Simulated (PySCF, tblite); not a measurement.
# C4H8O: changes of charge

What do calculations give for the changes of charge of C4H8O (`CC(C)C=O`)?

Programs: tblite 0.8.0 and PySCF 2.14.0, with routines of our own; each step states its level. All values are computed. Atoms count from 0.

**Measured values to compare with.**

From “Conformational Structures of Neutral and Cationic Pivaldehyde Revealed by IR-Resonant VUV-MATI Mass Spectroscopy”, 2022, pmc:9735833, for the gas of C4H8O: ionisation energy 9.6878 ± 0.0004 eV (adiabatic).

The runs below are set against these values where they give the same quantity.

### 1 The system as given

13 atoms, charge 0, multiplicity 1; geometry from: start built from the parent or by distance geometry.

### 2 Geometry optimisation with GFN2-xTB

What the job is given:

```
{"job": {"kind": "relax", "xc": "GFN2-xTB", "basis": "xTB"}, "charge": 0, "multiplicity": 1}
C     -0.253800     1.365000    -0.003300
C      0.104400    -0.034300    -0.434300
C     -0.886700    -1.070200     0.081800
C      1.469300    -0.363700     0.143300
O      2.443800    -0.658000    -0.516700
H     -0.347300     1.464500     1.082800
H     -1.237900     1.658100    -0.435800
H      0.488200     2.102700    -0.339900
H      0.193600    -0.102300    -1.505200
H     -0.619200    -2.079300    -0.208300
H     -1.900000    -0.864600    -0.352500
H     -1.000100    -1.055700     1.170700
H      1.537100    -0.361200     1.281900
```

On the command line:

```bash
> OMP_NUM_THREADS=1 python redox_run.py task.json out
```

This one command runs all jobs of the session in turn.

The log of the run:

```text
step      E/eV     max force
  0    -453.97343    1.371
  1    -454.03834    1.532
  2    -454.04922    0.756
  3    -454.05642    0.154
  4    -454.05792    0.106
  5    -454.05984    0.140
  6    -454.06044    0.077
  7    -454.06104    0.080
  8    -454.06155    0.082
  9    -454.06198    0.088
 10    -454.06227    0.056
 11    -454.06254    0.052
 12    -454.06279    0.055
 13    -454.06298    0.049
 14    -454.06312    0.029
 15    -454.06325    0.037
 16    -454.06338    0.044
 17    -454.06348    0.036
 18    -454.06354    0.019
 19    -454.06357    0.018
 20    -454.06360    0.020
 21    -454.06361    0.011
 22    -454.06363    0.011
 23    -454.06364    0.012
 24    -454.06366    0.020
 25    -454.06368    0.021
 26    -454.06370    0.013
 27    -454.06373    0.013
 28    -454.06375    0.018
 29    -454.06379    0.026
 30    -454.06384    0.025
 31    -454.06390    0.023
 32    -454.06395    0.019
 33    -454.06399    0.013
 34    -454.06401    0.010
 35    -454.06401    0.005
```

Step by step: (not every step is listed)

| step | energy from step 0 (eV) | largest force (eV/Å) |
| --- | --- | --- |
| 0 | 0.0000 | 1.3710 |
| 1 | -0.0649 | 1.5319 |
| 2 | -0.0758 | 0.7558 |
| 3 | -0.0830 | 0.1542 |
| 4 | -0.0845 | 0.1064 |
| 5 | -0.0864 | 0.1404 |
| 6 | -0.0870 | 0.0765 |
| 7 | -0.0876 | 0.0803 |
| 8 | -0.0881 | 0.0819 |
| 10 | -0.0888 | 0.0559 |
| 12 | -0.0894 | 0.0549 |
| 14 | -0.0897 | 0.0289 |
| 16 | -0.0899 | 0.0437 |
| 18 | -0.0901 | 0.0192 |
| 20 | -0.0902 | 0.0196 |
| 22 | -0.0902 | 0.0112 |
| 24 | -0.0902 | 0.0200 |
| 26 | -0.0903 | 0.0132 |
| 28 | -0.0903 | 0.0185 |
| 30 | -0.0904 | 0.0252 |
| 31 | -0.0905 | 0.0233 |
| 32 | -0.0905 | 0.0188 |
| 33 | -0.0906 | 0.0129 |
| 34 | -0.0906 | 0.0105 |
| 35 | -0.0906 | 0.0050 |

Distances of close pairs at the start and the end, largest changes first:

| bond | before (Å) | after (Å) | change (Å) |
| --- | --- | --- | --- |
| C2–H10 | 1.121 | 1.087 | -0.034 |
| C3–H12 | 1.141 | 1.110 | -0.031 |
| C0–H6 | 1.114 | 1.087 | -0.027 |
| C0–C1 | 1.507 | 1.530 | +0.022 |
| C1–H8 | 1.077 | 1.094 | +0.017 |
| C3–O4 | 1.213 | 1.198 | -0.015 |
| C1–C3 | 1.518 | 1.505 | -0.013 |
| C0–H7 | 1.099 | 1.087 | -0.012 |

The final coordinates are the input of the step that follows.

### 3 Vibrational analysis with GFN2-xTB

What the job is given:

```
{"job": {"kind": "ir", "xc": "GFN2-xTB", "basis": "xTB"}, "charge": 0, "multiplicity": 1}
C     -0.265634     1.371297    -0.003330
C      0.122300    -0.045502    -0.430019
C     -0.900869    -1.064107     0.075275
C      1.469784    -0.379298     0.151731
O      2.453515    -0.656760    -0.472829
H     -0.312955     1.442478     1.081478
H     -1.241463     1.626696    -0.409293
H      0.460388     2.094236    -0.367699
H      0.188819    -0.097733    -1.520808
H     -0.626696    -2.069614    -0.234972
H     -1.884117    -0.833373    -0.327363
H     -0.958040    -1.039567     1.161636
H      1.486192    -0.347779     1.260736
```

The log of the run:

```text
mode    cm-1     km/mol
  1      52.8      5.38
  2     188.3      0.11
  3     214.9      0.48
  4     317.5      3.23
  5     323.5      0.39
  6     355.8      7.47
  7     548.1      7.43
  8     880.3     34.27
  9     900.9      0.47
 10     952.5      4.17
 11     958.5     26.05
 12     992.7      0.19
 13    1127.9      0.09
 14    1157.0     11.44
 15    1170.3      0.71
 16    1286.4      4.38
 17    1299.8      0.13
 18    1385.6     17.22
 19    1400.9      3.23
 20    1415.5      1.10
 21    1489.0      1.98
 22    1491.9      0.91
 23    1498.8      5.64
 24    1502.5      8.10
 25    1797.7    303.98
 26    2742.9    127.59
 27    2962.6     24.80
 28    3029.3      0.05
 29    3034.1     71.96
 30    3035.9      4.87
 31    3040.9     49.12
 32    3043.6      7.55
 33    3044.6     34.93
ZPE 290.950  H(298)-E 310.442  G(298)-E 213.649 kJ/mol  S 324.64 J/(mol K)
```

The strongest bands and the atoms that carry them (share of the mass-weighted mode):

| cm⁻¹ | km/mol | atoms |
| --- | --- | --- |
| 880 | 34.3 | C3 21 %, H10 11 %, C1 11 %, H6 11 % |
| 958 | 26.1 | C1 17 %, H9 16 %, C2 15 %, C0 15 % |
| 1798 | 304.0 | C3 60 %, O4 39 % |
| 2743 | 127.6 | H12 94 % |
| 2963 | 24.8 | H8 92 % |
| 3034 | 72.0 | H11 43 %, H5 40 % |
| 3041 | 49.1 | H10 32 %, H6 25 %, H9 17 %, H7 13 % |
| 3045 | 34.9 | H9 47 %, H7 22 %, H10 16 % |

### 4 Optimising the geometry at PBE0-D3(BJ)/def2-SVP

Settings changed since step 3:

```diff
@@ -1,2 +1,2 @@
-{"job": {"kind": "ir", "xc": "GFN2-xTB", "basis": "xTB"}, "charge": 0, "multiplicity": 1}
+{"job": {"xc": "PBE0", "basis": "def2-SVP", "d3": "d3bj", "grid": 1, "kind": "geom"}, "charge": 0, "multiplicity": 1}
 C     -0.265634     1.371297    -0.003330
```

The log of the run:

```text
step   0  E = -232.01884859  max force = 0.010160
step   1  E = -232.02004651  max force = 0.002503
step   2  E = -232.02006594  max force = 0.000264
step   3  E = -232.02006483  max force = 0.000509
step   4  E = -232.02006589  max force = 0.000357
optimisation converged
```

It took 20 s on 1 thread of Arm Neoverse V2, shared host; peak memory 0.47 GiB.

Relaxation path:

| step | energy from step 0 (eV) | largest force component (eV/Å) |
| --- | --- | --- |
| 0 | 0.0000 | 0.5224 |
| 1 | -0.0326 | 0.1287 |
| 2 | -0.0331 | 0.0136 |
| 3 | -0.0331 | 0.0262 |
| 4 | -0.0331 | 0.0184 |

Distances of close pairs at the start and the end, largest changes first:

| bond | before (Å) | after (Å) | change (Å) |
| --- | --- | --- | --- |
| C3–H12 | 1.110 | 1.126 | +0.016 |
| C2–H11 | 1.088 | 1.102 | +0.014 |
| C0–H5 | 1.088 | 1.102 | +0.014 |
| C0–H6 | 1.087 | 1.100 | +0.013 |
| C2–H10 | 1.087 | 1.100 | +0.013 |
| C2–H9 | 1.087 | 1.100 | +0.013 |
| C0–H7 | 1.087 | 1.100 | +0.013 |
| C1–H8 | 1.094 | 1.102 | +0.008 |

The final coordinates are the input of the step that follows.

| at the end point | value |
| --- | --- |
| rotational constants (GHz, main isotopes) | 7.707, 3.744, 2.825 |
| dipole moment (D) | 2.73 |

### 5 Harmonic vibrations (C₄H₈O): PBE0-D3(BJ)/def2-SVP

What the job is given:

```
{"job": {"xc": "PBE0", "basis": "def2-SVP", "d3": "d3bj", "grid": 2, "kind": "hessian"}, "charge": 0, "multiplicity": 1}
C     -0.332435     1.360540    -0.031404
C      0.130518    -0.045091    -0.411539
C     -0.850619    -1.114310     0.064166
C      1.489062    -0.301173     0.194021
O      2.500755    -0.494511    -0.422319
H     -0.399764     1.475491     1.062932
H     -1.330742     1.562799    -0.447653
H      0.356529     2.129309    -0.411868
H      0.262379    -0.112427    -1.503278
H     -0.538943    -2.120897    -0.252455
H     -1.854609    -0.925689    -0.344526
H     -0.935255    -1.114701     1.163377
H      1.493908    -0.295115     1.320028
```

The log of the run:

```text
coarse grid: 10392 points
cycle   1  E = -231.8593626618  dE =  4.260e-01  |g| = 7.507e-01  |ddm| = 3.454e+00
cycle   2  E = -231.5017804141  dE =  3.576e-01  |g| = 1.539e+00  |ddm| = 2.776e+00
cycle   3  E = -231.9751179630  dE = -4.733e-01  |g| = 1.372e-01  |ddm| = 2.110e+00
cycle   4  E = -231.9793515505  dE = -4.234e-03  |g| = 5.673e-02  |ddm| = 1.844e-01
cycle   5  E = -231.9801220823  dE = -7.705e-04  |g| = 9.161e-03  |ddm| = 6.025e-02
cycle   6  E = -231.9801395378  dE = -1.746e-05  |g| = 3.143e-03  |ddm| = 9.661e-03
cycle   7  E = -231.9801416641  dE = -2.126e-06  |g| = 6.567e-04  |ddm| = 4.546e-03
final grid: 99016 points
cycle   8  E = -232.0200480748  dE = -7.924e-06  |g| = 1.147e-02  |ddm| = 2.490e-02
cycle   9  E = -232.0199786968  dE =  6.938e-05  |g| = 2.182e-02  |ddm| = 2.939e-02
cycle  10  E = -232.0200757955  dE = -9.710e-05  |g| = 2.054e-03  |ddm| = 2.062e-02
cycle  11  E = -232.0200767560  dE = -9.606e-07  |g| = 1.379e-04  |ddm| = 1.958e-03
cycle  12  E = -232.0200767604  dE = -4.314e-09  |g| = 5.312e-05  |ddm| = 2.576e-04
cycle  13  E = -232.0200767610  dE = -6.584e-10  |g| = 1.054e-05  |ddm| = 6.078e-05
cycle  14  E = -232.0200767610  dE = -2.603e-11  |g| = 2.604e-06  |ddm| = 1.512e-05
converged SCF energy = -232.0200767610

mode    cm-1
  1      55.4
  2     212.2
  3     231.9
  4     325.3
  5     331.7
  6     351.9
  7     555.0
  8     854.4
  9     926.0
 10     941.0
 11     951.4
 12    1004.4
 13    1154.8
 14    1176.6
 15    1181.6
 16    1306.0
 17    1335.9
 18    1382.8
 19    1394.3
 20    1414.0
 21    1456.7
 22    1460.4
 23    1474.8
 24    1482.7
 25    1892.5
 26    2867.4
 27    3051.6
 28    3053.2
 29    3097.3
 30    3144.4
 31    3147.4
 32    3159.2
 33    3159.5
ZPE 296.278  H(298)-E 315.534  G(298)-E 219.301 kJ/mol  S 322.77 J/(mol K)
```

Run time: 3.7 min. Hardware: 1 thread of Arm Neoverse V2, shared host; peak memory 1.6 GiB.

Zero-point energy 296.28 kJ/mol (xTB gave 290.95).

### 6 Single point (C4H8O): wB97X-D3(BJ)/ma-def2-TZVP

Geometry: PBE0-D3(BJ)/def2-SVP.

Settings changed since step 5:

```diff
@@ -1,2 +1,2 @@
-{"job": {"xc": "PBE0", "basis": "def2-SVP", "d3": "d3bj", "grid": 2, "kind": "hessian"}, "charge": 0, "multiplicity": 1}
+{"job": {"kind": "sp", "xc": "wB97X", "basis": "ma-def2-TZVP", "d3": "d3bj", "grid": 2}, "charge": 0, "multiplicity": 1}
 C     -0.332435     1.360540    -0.031404
```

The log of the run:

```text
coarse grid: 10392 points
cycle   1  E = -232.5308462144  dE =  6.510e-01  |g| = 7.861e-01  |ddm| = 2.475e+00
cycle   2  E = -232.4175171288  dE =  1.133e-01  |g| = 1.182e+00  |ddm| = 1.315e+00
cycle   3  E = -232.6589737402  dE = -2.415e-01  |g| = 4.462e-02  |ddm| = 7.267e-01
cycle   4  E = -232.6595186990  dE = -5.450e-04  |g| = 2.560e-02  |ddm| = 6.566e-02
cycle   5  E = -232.6596886620  dE = -1.700e-04  |g| = 6.736e-03  |ddm| = 3.141e-02
cycle   6  E = -232.6597062788  dE = -1.762e-05  |g| = 1.799e-03  |ddm| = 1.180e-02
cycle   7  E = -232.6597081902  dE = -1.911e-06  |g| = 5.462e-04  |ddm| = 5.936e-03
final grid: 99016 points
cycle   8  E = -232.6495802469  dE = -4.184e-05  |g| = 5.057e-03  |ddm| = 4.892e-02
cycle   9  E = -232.6495781649  dE =  2.082e-06  |g| = 6.308e-03  |ddm| = 7.747e-03
cycle  10  E = -232.6495848767  dE = -6.712e-06  |g| = 5.176e-04  |ddm| = 3.551e-03
cycle  11  E = -232.6495849240  dE = -4.723e-08  |g| = 2.039e-04  |ddm| = 8.021e-04
cycle  12  E = -232.6495849346  dE = -1.065e-08  |g| = 2.298e-05  |ddm| = 2.692e-04
cycle  13  E = -232.6495849348  dE = -2.378e-10  |g| = 8.343e-06  |ddm| = 7.580e-05
converged SCF energy = -232.6495849348
```

It took 14 s on 1 thread of Arm Neoverse V2, shared host; peak memory 0.78 GiB.

### 7 Single point (C₄H₈O+ (doublet)): wB97X-D3(BJ)/ma-def2-TZVP

Geometry: PBE0-D3(BJ)/def2-SVP, that of another charge or spin state.

Settings changed since step 6:

```diff
@@ -1,2 +1,2 @@
-{"job": {"kind": "sp", "xc": "wB97X", "basis": "ma-def2-TZVP", "d3": "d3bj", "grid": 2}, "charge": 0, "multiplicity": 1}
+{"job": {"kind": "sp", "xc": "wB97X", "basis": "ma-def2-TZVP", "d3": "d3bj", "grid": 2}, "charge": 1, "multiplicity": 2}
 C     -0.332435     1.360540    -0.031404
```

The log of the run:

```text
final grid: 99016 points
cycle   1  E = -232.2181901827  dE = -5.342e-03  |g| = 4.501e-01  |ddm| = 5.610e-01
cycle   2  E = -232.1541304012  dE =  6.406e-02  |g| = 6.117e-01  |ddm| = 5.094e-01
cycle   3  E = -232.2851740117  dE = -1.310e-01  |g| = 6.030e-02  |ddm| = 3.188e-01
cycle   4  E = -232.2870906240  dE = -1.917e-03  |g| = 1.590e-02  |ddm| = 4.786e-02
cycle   5  E = -232.2875247893  dE = -4.342e-04  |g| = 8.924e-03  |ddm| = 2.476e-02
cycle   6  E = -232.2877125443  dE = -1.878e-04  |g| = 5.292e-03  |ddm| = 1.701e-02
cycle   7  E = -232.2878087901  dE = -9.625e-05  |g| = 1.543e-03  |ddm| = 1.805e-02
cycle   8  E = -232.2878184631  dE = -9.673e-06  |g| = 5.912e-04  |ddm| = 6.064e-03
cycle   9  E = -232.2878191843  dE = -7.212e-07  |g| = 2.450e-04  |ddm| = 1.404e-03
cycle  10  E = -232.2878193087  dE = -1.244e-07  |g| = 1.107e-04  |ddm| = 4.893e-04
cycle  11  E = -232.2878193463  dE = -3.756e-08  |g| = 4.010e-05  |ddm| = 3.375e-04
cycle  12  E = -232.2878193513  dE = -4.988e-09  |g| = 2.066e-05  |ddm| = 1.229e-04
converged SCF energy = -232.2878193513
```

It took 29 s on 1 thread of Arm Neoverse V2, shared host; peak memory 0.81 GiB.

### 8 Optimising the geometry with GFN2-xTB

This step treats C₄H₈O+ (doublet), labelled `CC(C)C=[O+]` (the label fixes atoms and charge, not where charge and spin sit).

What the job is given:

```
{"job": {"kind": "relax", "xc": "GFN2-xTB", "basis": "xTB"}, "charge": 1, "multiplicity": 2}
C     -0.316200     1.354400    -0.036700
C      0.119800    -0.036400    -0.434600
C     -0.833200    -1.121900     0.067400
C      1.486600    -0.286600     0.173400
O      2.497500    -0.498400    -0.411000
H     -0.410800     1.473800     1.054200
H     -1.330300     1.568600    -0.458700
H      0.368000     2.138300    -0.406800
H      0.271400    -0.119300    -1.504500
H     -0.548300    -2.123600    -0.247200
H     -1.861500    -0.929700    -0.351400
H     -0.943700    -1.121400     1.163300
H      1.482700    -0.292800     1.336600
```

The log of the run:

```text
step      E/eV     max force
  0    -439.76329    2.305
  1    -439.84008    2.525
  2    -439.88487    0.796
  3    -439.89494    0.166
  4    -439.89839    0.151
  5    -439.90286    0.219
  6    -439.90535    0.181
  7    -439.90723    0.109
  8    -439.90842    0.115
  9    -439.90993    0.171
 10    -439.91205    0.233
 11    -439.91468    0.201
 12    -439.91698    0.119
 13    -439.91875    0.132
 14    -439.92049    0.147
 15    -439.92252    0.167
 16    -439.92451    0.101
 17    -439.92605    0.111
 18    -439.92726    0.104
 19    -439.92837    0.124
 20    -439.92919    0.083
 21    -439.92970    0.056
 22    -439.93008    0.053
 23    -439.93054    0.097
 24    -439.93116    0.114
 25    -439.93186    0.085
 26    -439.93248    0.054
 27    -439.93305    0.059
 28    -439.93365    0.077
 29    -439.93426    0.067
 30    -439.93480    0.057
 31    -439.93526    0.057
 32    -439.93567    0.081
 33    -439.93601    0.069
 34    -439.93622    0.030
 35    -439.93632    0.023
 36    -439.93639    0.024
 37    -439.93645    0.027
 38    -439.93650    0.016
 39    -439.93653    0.015
 40    -439.93656    0.018
 41    -439.93661    0.027
 42    -439.93666    0.027
 43    -439.93670    0.014
 44    -439.93672    0.011
 45    -439.93673    0.007
```

Step by step: (not every step is listed)

| step | energy from step 0 (eV) | largest force (eV/Å) |
| --- | --- | --- |
| 0 | 0.0000 | 2.3053 |
| 1 | -0.0768 | 2.5253 |
| 2 | -0.1216 | 0.7964 |
| 3 | -0.1317 | 0.1658 |
| 4 | -0.1351 | 0.1510 |
| 5 | -0.1396 | 0.2191 |
| 6 | -0.1421 | 0.1812 |
| 7 | -0.1439 | 0.1092 |
| 8 | -0.1451 | 0.1152 |
| 11 | -0.1514 | 0.2010 |
| 14 | -0.1572 | 0.1466 |
| 17 | -0.1628 | 0.1107 |
| 20 | -0.1659 | 0.0830 |
| 23 | -0.1673 | 0.0970 |
| 26 | -0.1692 | 0.0542 |
| 29 | -0.1710 | 0.0674 |
| 32 | -0.1724 | 0.0806 |
| 35 | -0.1730 | 0.0232 |
| 38 | -0.1732 | 0.0158 |
| 40 | -0.1733 | 0.0175 |
| 41 | -0.1733 | 0.0267 |
| 42 | -0.1734 | 0.0266 |
| 43 | -0.1734 | 0.0140 |
| 44 | -0.1734 | 0.0107 |
| 45 | -0.1734 | 0.0067 |

Close pairs (by a distance rule), those that changed most:

| bond | before (Å) | after (Å) | change (Å) |
| --- | --- | --- | --- |
| C1–C3 | 1.517 | 1.585 | +0.068 |
| C3–H12 | 1.163 | 1.104 | -0.060 |
| C2–H10 | 1.127 | 1.097 | -0.030 |
| C1–C2 | 1.529 | 1.504 | -0.025 |
| C0–H6 | 1.119 | 1.097 | -0.022 |
| C3–O4 | 1.187 | 1.165 | -0.021 |
| C0–H7 | 1.104 | 1.090 | -0.014 |
| C0–H5 | 1.101 | 1.088 | -0.014 |

The end geometry stands in the next job.

### 9 Vibrational analysis with GFN2-xTB

What the job is given:

```
{"job": {"kind": "ir", "xc": "GFN2-xTB", "basis": "xTB"}, "charge": 1, "multiplicity": 2}
C     -0.300771     1.368471     0.010111
C      0.046595    -0.030538    -0.424667
C     -0.830749    -1.131077     0.106100
C      1.499610    -0.302378     0.145907
O      2.431405    -0.483515    -0.530290
H     -0.535677     1.435800     1.070188
H     -1.189464     1.677451    -0.553613
H      0.469383     2.095546    -0.247980
H      0.170939    -0.098167    -1.511874
H     -0.424433    -2.124237    -0.086110
H     -1.776927    -1.095779    -0.447438
H     -1.056134    -1.019364     1.164540
H      1.478231    -0.287015     1.249153
```

The log of the run:

```text
mode    cm-1     km/mol
  1      21.6      7.64
  2     194.3      4.46
  3     221.5      1.94
  4     266.4      0.20
  5     320.9      1.36
  6     381.0      5.03
  7     449.7      6.85
  8     701.2     16.81
  9     858.0      0.54
 10     885.0      0.10
 11     907.3      3.96
 12     942.4      6.26
 13     993.4     32.00
 14    1097.3     88.54
 15    1145.3     14.95
 16    1170.9      3.49
 17    1187.8     16.17
 18    1269.0     70.26
 19    1324.1     72.80
 20    1325.6    222.59
 21    1339.5     48.34
 22    1374.8     54.31
 23    1425.2      0.26
 24    1442.2     34.85
 25    1894.1    308.40
 26    2775.5     79.93
 27    2923.2     80.18
 28    2928.1     17.96
 29    2935.5    103.29
 30    3019.2     50.34
 31    3022.6      9.20
 32    3048.4      3.07
 33    3052.5      2.28
ZPE 280.185  H(298)-E 300.498  G(298)-E 200.052 kJ/mol  S 336.90 J/(mol K)
```

The strongest bands and the atoms that carry them (share of the mass-weighted mode):

| cm⁻¹ | km/mol | atoms |
| --- | --- | --- |
| 1097 | 88.5 | C1 30 %, H8 28 %, C0 17 %, C2 16 % |
| 1269 | 70.3 | H8 43 %, C1 24 % |
| 1324 | 72.8 | H11 24 %, H5 24 %, H10 18 %, H6 17 % |
| 1326 | 222.6 | H7 25 %, H9 24 %, H6 16 %, H10 15 % |
| 1894 | 308.4 | C3 53 %, O4 44 % |
| 2776 | 79.9 | H12 92 % |
| 2923 | 80.2 | H6 51 %, H10 40 % |
| 2936 | 103.3 | H10 34 %, H8 29 %, H6 28 % |

### 10 Relaxing the molecule at PBE0-D3(BJ)/def2-SVP

This step treats C₄H₈O+ (doublet), labelled `CC(C)C=[O+]` (the label fixes atoms and charge, not where charge and spin sit).

Settings changed since step 9:

```diff
@@ -1,2 +1,2 @@
-{"job": {"kind": "ir", "xc": "GFN2-xTB", "basis": "xTB"}, "charge": 1, "multiplicity": 2}
+{"job": {"xc": "PBE0", "basis": "def2-SVP", "d3": "d3bj", "grid": 1, "kind": "geom"}, "charge": 1, "multiplicity": 2}
 C     -0.300771     1.368471     0.010111
```

The log of the run:

```text
step   0  E = -231.67036803  max force = 0.016693
step   1  E = -231.67236588  max force = 0.006195
step   2  E = -231.67266850  max force = 0.002399
step   3  E = -231.67271582  max force = 0.000782
step   4  E = -231.67271475  max force = 0.000296
optimisation converged
```

Wall time 36 s (1 thread of Arm Neoverse V2, shared host); peak memory 0.47 GiB.

Along the way:

| step | energy from step 0 (eV) | largest force component (eV/Å) |
| --- | --- | --- |
| 0 | 0.0000 | 0.8584 |
| 1 | -0.0544 | 0.3186 |
| 2 | -0.0626 | 0.1234 |
| 3 | -0.0639 | 0.0402 |
| 4 | -0.0639 | 0.0152 |

Close pairs (by a distance rule), those that changed most:

| bond | before (Å) | after (Å) | change (Å) |
| --- | --- | --- | --- |
| C3–H12 | 1.104 | 1.118 | +0.015 |
| C3–O4 | 1.165 | 1.178 | +0.013 |
| C1–C2 | 1.504 | 1.516 | +0.012 |
| C0–H5 | 1.088 | 1.099 | +0.011 |
| C2–H11 | 1.088 | 1.099 | +0.011 |
| C0–C1 | 1.506 | 1.517 | +0.011 |
| C2–H9 | 1.090 | 1.100 | +0.009 |
| C0–H7 | 1.090 | 1.100 | +0.009 |

The end geometry stands in the next job.

| at the end point | value |
| --- | --- |
| point group (found at 0.08 Å tolerance) | Cs |
| rotational constants (GHz, main isotopes) | 7.348, 3.888, 2.885 |
| ⟨S²⟩ | 0.757 |

(Part 1 of 2 ends here.)
